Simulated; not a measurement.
## Property card for LaRu₂

LaRu$_{2}$:
```xyz
6
Lattice="0.0000 3.8377 3.8377 3.8377 0.0000 3.8377 3.8377 3.8377 0.0000" Properties=species:S:1:pos:R:3 pbc="T T T"
Ru     0.9594     0.9594     0.9594
Ru     0.9594     2.8783     2.8783
Ru     2.8783     2.8783     0.9594
Ru     2.8783     0.9594     2.8783
La     3.8377     3.8377     3.8377
La     5.7566     5.7566     5.7566
```

Space group Fd-3m (No. 227), cubic Laves (MgCu2 type); conventional cell a = b = c = 7.6754 Å, α = β = γ = 90.00°.

Method: r²SCAN (plane waves, PAW). The cell and atoms are relaxed at this level. Other levels are named where they apply.

**Cell and energy**

* **Volume per atom**: 18.84 Å³
* **Density**: 10.02 g/cm³
* **Formation energy from the elements (no fitted shifts)**: -0.10 eV/atom

**Electronic structure**

- Electronic character: metallic (no gap)
- Density of states at the Fermi level: 1.2 states/eV per atom (mean over ±0.08 eV)
- Gap with spin–orbit coupling: none (metallic)

**Mechanics**

Bulk modulus (Birch–Murnaghan fit): 152 GPa
Pressure derivative B′: 4.3

**Charges**

* **Bader charges**: Ru -0.65, La +1.30 e

Measured values beside these (the calculation is for a static lattice, so differences also hold thermal and zero-point effects unless the basis says static lattice):

```tsv
quantity	measured	r²SCAN	basis and source
ΔH_f (eV/atom)	-0.11	-0.10	room temperature; 298 K; as given in Amanda Wang, Ryan Kingsbury, Matthew McDermott et al., Scientific Reports (2021), doi:10.1038/s41598-021-94550-5
```

The workflow started from an entry of the Crystallography Open Database (COD). Whether it is the stable phase at ambient conditions was not checked. Symmetry was held in the r²SCAN relaxation; its stability against distortions is not shown here. The run is not spin-polarised. The references are the lowest solids computed at this level, not always the standard phases. Scalar-relativistic: spin–orbit coupling is off unless named, which matters more the heavier the elements.

Potentials: the later of the program's two PAW sets.
